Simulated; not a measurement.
# SiH2 (singlet): one geometry, many settings at a displaced geometry (v2)

What do other methods and options give for SiH2 (singlet) at this geometry, and how long do they take?

Computed with an electronic-structure code, Gaussian basis. Level: the settings change from run to run.

20 further runs of the same task are left out: 1 for a mislabelled method, 7 that didn't finish, 12 set aside as unsound or not needed.

### 1 The system

The geometry is a PBE0/def2-TZVP stationary point (not a proven minimum) with its atoms shifted at random (size 0.100 Å).

3 atoms, charge 0, spin multiplicity 1.

Atoms are counted from 1 here; the program's logs count them from 0.

Bond lengths: Si1–H2 1.532 Å, Si1–H3 1.514 Å. Angles: H2–Si1–H3 91.0°.

### 2 CCSDT on RHF/def2-SVP

in.yaml reads:

```yaml
crystal:
  periodic: [false, false, false]
  atoms:
    - {symbol: Si, position_ang: [0.008476, -0.070952, -0.000503]}
    - {symbol: H, position_ang: [-0.156398, 1.004726, -1.078921]}
    - {symbol: H, position_ang: [-0.079778, 0.972302, 1.092923]}
basis:
  gaussian: {orbitals: def2-SVP}
magnetization: {spin_polarized: false}
correlation: {method: ccsdt, electrons: outside_noble_gas, diis_vectors: 12}
accuracy: high
scf: {omitted_lower_state_checks: [cluster_reference]}
```

Launch:

```bash
$ dft run in.yaml --threads 1 --pin off --events-out ev --progress --plain --max-ram 2393MiB
```

What it wrote, shortened:

```text
Functional definition: HF
  name "HF"
  cite "Fock, Z. Phys. 61, 126 (1930) doi:10.1007/BF01340294"
  parent pbe
[...]
484 factors; integrals over basis functions are off by at most 3.0e-9 eV
[...]
mean field -7889.26231156 eV, -289.9250424157 hartree, gradient 4.9e-8 eV, S^2 0.000000; 0 other end points of the search recorded, 0 dependent functions left out; unrestricted orbitals would lower it
5 core orbitals not correlated: weight in the atoms' cores, before any rotation towards them, 1.000 or more for the frozen orbitals, at most 0.000 for the correlated occupied ones
reference -7889.26231156 eV, -289.9250424157 hartree; 3, 3 occupied and 20, 20 virtual orbitals, 484 factors
second order -2.36680917 eV of doubles, -0.00000000 eV of singles
cycle   1  -2.87764118 eV  change   -5.1e-1 eV  update   6.5e-2
[...]
cycle  21  -3.19536656 eV  change  -1.4e-10 eV  update  4.0e-10
Total energy: -7892.45767812 eV, -290.0424699708 hartree
Checks for a lower state left out: cluster_reference
```

It took 0.54 s on 1 thread of Arm Neoverse V1, shared host.

From the report: correlation -3.1954 eV; T1 0.014; largest double amplitude 0.12.

### 3 HF/def2-SVP

in.yaml reads:

```yaml
crystal:
  periodic: [false, false, false]
  atoms:
    - {symbol: Si, position_ang: [0.008476, -0.070952, -0.000503]}
    - {symbol: H, position_ang: [-0.156398, 1.004726, -1.078921]}
    - {symbol: H, position_ang: [-0.079778, 0.972302, 1.092923]}
basis:
  gaussian: {orbitals: def2-SVP}
magnetization: {spin_polarized: true, initial_magnetization: 0}
hamiltonian: {xc: hf}
output: {orbitals: {seedname: orbitals}}
```

Same command.

What it wrote:

```text
Functional definition: HF
  name "HF"
  cite "Fock, Z. Phys. 61, 126 (1930) doi:10.1007/BF01340294"
  parent pbe
  exchange = exact_x
  correlation = 0
272 factors; integrals over basis functions are off by at most 9.2e-4 eV
mean field evaluation 1: about -7888.9740 eV, gradient 5.0e0 eV
mean field evaluation 2: about -7888.9740 eV, gradient 5.0e0 eV
mean field evaluation 4: about -7889.2611 eV, gradient 2.7e-1 eV
mean field evaluation 8: about -7889.2623 eV, gradient 4.2e-6 eV
mean field evaluation 16: about -7889.3457 eV, gradient 2.5e-5 eV
mean field evaluation 32: about -7889.1466 eV, gradient 1.7e0 eV
mean field -7889.34573638 eV, -289.9281082213 hartree, gradient 2.5e-5 eV, S^2 0.367632; 3 other end points of the search recorded, 0 dependent functions left out
reference -7889.34573638 eV, -289.9281082213 hartree; 8, 8 occupied and 20, 20 virtual orbitals, 272 factors
Total energy: -7889.34573638 eV, -289.9281082213 hartree
```

It took 0.18 s on 1 thread of Arm Neoverse V1, shared host.

From the report: ⟨S²⟩ of the determinant 0.368 (pure singlet: 0.00).

### 4 MRCISD+Q(4,5)/def2-SVP

in.yaml: that of step 3 with these lines changed.

```diff
@@ -8,4 +8,3 @@
   gaussian: {orbitals: def2-SVP}
-magnetization: {spin_polarized: true, initial_magnetization: 0}
-hamiltonian: {xc: hf}
-output: {orbitals: {seedname: orbitals}}
+correlation: {method: fic_mrcisd_q, electrons: outside_noble_gas, active_space: {window: {electrons: 4, orbitals: 5}}}
+scf: {lower_state_search: full}
```

Launched as before.

What it wrote, shortened:

```text
Functional definition: HF
  name "HF"
  cite "Fock, Z. Phys. 61, 126 (1930) doi:10.1007/BF01340294"
  parent pbe
[...]
272 factors; integrals over basis functions are off by at most 9.2e-4 eV
[...]
mean field -7889.26229791 eV, -289.9250419143 hartree, gradient 1.6e-6 eV, S^2 0.000000; 0 other end points of the search recorded, 0 dependent functions left out; unrestricted orbitals would lower it
reference -7889.26229791 eV, -289.9250419143 hartree; 8, 8 occupied and 20, 20 virtual orbitals, 272 factors
state -7890.40055662 eV, -289.9668721500 hartree
contracted CI cycle   1: correlation 0.00000000 eV, 0.0000000000 hartree, residual 1.05e1 eV
contracted CI cycle   2: correlation -1.87260454 eV, -0.0688169476 hartree, residual 2.14e0 eV
contracted CI cycle   3: correlation -1.96463303 eV, -0.0721989320 hartree, residual 7.09e-1 eV
contracted CI cycle   4: correlation -1.97554691 eV, -0.0726000097 hartree, residual 2.50e-1 eV
contracted CI cycle   5: correlation -1.97697469 eV, -0.0726524796 hartree, residual 9.22e-2 eV
contracted CI cycle   6: correlation -1.97715430 eV, -0.0726590802 hartree, residual 3.19e-2 eV
contracted CI cycle   7: correlation -1.97717371 eV, -0.0726597938 hartree, residual 1.05e-2 eV
contracted CI cycle   8: correlation -1.97717587 eV, -0.0726598730 hartree, residual 3.82e-3 eV
contracted CI cycle   9: correlation -1.97717617 eV, -0.0726598840 hartree, residual 1.50e-3 eV
contracted CI cycle  10: correlation -1.97717622 eV, -0.0726598858 hartree, residual 6.01e-4 eV
state -7890.40055662 eV, -289.9668721500 hartree; corrected -7892.46442627 eV, -290.0427179609 hartree
Total energy: -7892.46442627 eV, -290.0427179609 hartree
```

Wall time 0.66 s (1 thread of Arm Neoverse V1, shared host).

From the report: 52 determinants; active occupations 1.98, 1.91, 0.07, 0.03, 0.01.

### 5 CISD/x2c-TZVPPall

in.yaml reads:

```yaml
crystal:
  periodic: [false, false, false]
  atoms:
    - {symbol: Si, position_ang: [0.008476, -0.070952, -0.000503]}
    - {symbol: H, position_ang: [-0.156398, 1.004726, -1.078921]}
    - {symbol: H, position_ang: [-0.079778, 0.972302, 1.092923]}
basis:
  gaussian: {orbitals: x2c-TZVPPall}
correlation: {active_space: {ras: {orbitals: [3, 0, 62], electrons: 6, max_holes: 2, max_particles: 2}, fixed_orbitals: true}}
```

The command is unchanged.

What it wrote:

```text
Functional definition: HF
  name "HF"
  cite "Fock, Z. Phys. 61, 126 (1930) doi:10.1007/BF01340294"
  parent pbe
  exchange = exact_x
  correlation = 0
395 factors; integrals over basis functions are off by at most 1.3e-3 eV
mean field evaluation 1: about -7908.0542 eV, gradient 7.9e0 eV
mean field evaluation 2: about -7908.0535 eV, gradient 7.9e0 eV
mean field evaluation 4: about -7908.4201 eV, gradient 5.8e-1 eV
mean field evaluation 8: about -7908.4217 eV, gradient 7.9e-4 eV
mean field -7908.42173331 eV, -290.6291381783 hartree, gradient 6.0e-6 eV, S^2 0.000000; 0 other end points of the search recorded, 0 dependent functions left out
reference -7908.42173331 eV, -290.6291381783 hartree; 8, 8 occupied and 62, 62 virtual orbitals, 395 factors
state -7911.97310084 eV, -290.7596485279 hartree
Total energy: -7911.97310084 eV, -290.7596485279 hartree
Relativity: scalar
```

Wall time 1.3 s (1 thread of Arm Neoverse V1, shared host).

From the report: 25,525 determinants.

### 6 NEVPT2(2,10)/cc-pVDZ

in.yaml reads:

```yaml
crystal:
  periodic: [false, false, false]
  atoms:
    - {symbol: Si, position_ang: [0.008476, -0.070952, -0.000503]}
    - {symbol: H, position_ang: [-0.156398, 1.004726, -1.078921]}
    - {symbol: H, position_ang: [-0.079778, 0.972302, 1.092923]}
basis:
  gaussian: {orbitals: cc-pVDZ, point_charges: [{charge: 0.50, position_ang: [3.084, -0.656, 0.777]}]}
correlation: {method: sc_nevpt2, electrons: valence, active_space: {window: {electrons: 2, orbitals: 10}, states: [{multiplicity: 1, weights: [1, 0.5]}, {multiplicity: 3, weights: [1]}], root: 0}}
output: {forces: true}
```

Same command.

What it wrote, shortened:

```text
Functional definition: HF
  name "HF"
  cite "Fock, Z. Phys. 61, 126 (1930) doi:10.1007/BF01340294"
  parent pbe
[...]
516 factors; integrals over basis functions are off by at most 1.9e-7 eV
[...]
mean field -7891.73069956 eV, -290.0157540015 hartree, gradient 1.4e-6 eV, S^2 0.000000; 0 other end points of the search recorded, 0 dependent functions left out; unrestricted orbitals would lower it
reference -7891.73069956 eV, -290.0157540015 hartree; 8, 8 occupied and 20, 20 virtual orbitals, 516 factors
state -7892.52773777 eV, -290.0450446157 hartree
state -7889.62471683 eV, -289.9383605638 hartree
state -7892.52773777 eV, -290.0450446157 hartree; corrected -7894.32523294 eV, -290.1111013446 hartree
state -7889.62471683 eV, -289.9383605638 hartree; corrected -7891.67258525 eV, -290.0136183403 hartree
state -7891.32596848 eV, -290.0008804089 hartree
state -7891.32596848 eV, -290.0008804089 hartree; corrected -7893.18654735 eV, -290.0692554210 hartree
WARN: 1 active orbitals are nearly empty or full. The corrections depend on them more than the energy does, and are more stable in an active space without them
[...]
Total energy: -7894.32523294 eV, -290.1111013446 hartree
Atom 0 at     0.008476    -0.070952    -0.000503 Å, force     0.207465     0.449476    -0.273076 eV/Å
Atom 1 at    -0.156398     1.004726    -1.078921 Å, force    -0.125768    -0.327430     0.072759 eV/Å
Atom 2 at    -0.079778     0.972302     1.092923 Å, force    -0.087705    -0.028786     0.176902 eV/Å
Dipole moment:    -0.164066     0.030510    -0.039852 e Å
```

Run time: 3.3 s. Hardware: 1 thread of Arm Neoverse V1, shared host.

From the report: 100 determinants; active occupations (of the averaged states) 1.35, 0.62, 0.01, 0.01, 0.01, 0.00, 0.00, 0.00, 0.00, 0.00. The report marks this result as in doubt.

### 7 The runs in one table

 † marks a result that the program doubts.

```tsv
level	correlated	functions	energy (eV)	time
CCSDT on RHF/def2-SVP	outside noble gas	28	-7892.4577	0.54 s
HF/def2-SVP		28	-7889.3457	0.18 s
MRCISD+Q(4,5)/def2-SVP	outside noble gas	28	-7892.4644	0.66 s
CISD/x2c-TZVPPall	outside noble gas	70	-7911.9731	1.3 s
NEVPT2(2,10)/cc-pVDZ (lowest root of an average, beside a point charge) †	valence	28	-7894.3252	3.3 s
```

### 8 Results

| quantity | value |
| --- | --- |
| runs | 5 |
| quickest | HF/def2-SVP, 0.18 s |
| slowest | NEVPT2(2,10)/cc-pVDZ (lowest root of an average, beside a point charge) †, 3.3 s |

Total energies in different bases, with other cores or another treatment of relativity can't be set against each other. NEVPT2(2,10)/cc-pVDZ (lowest root of an average, beside a point charge) † took 18 times as long as HF/def2-SVP; the jobs differ in more than the method.
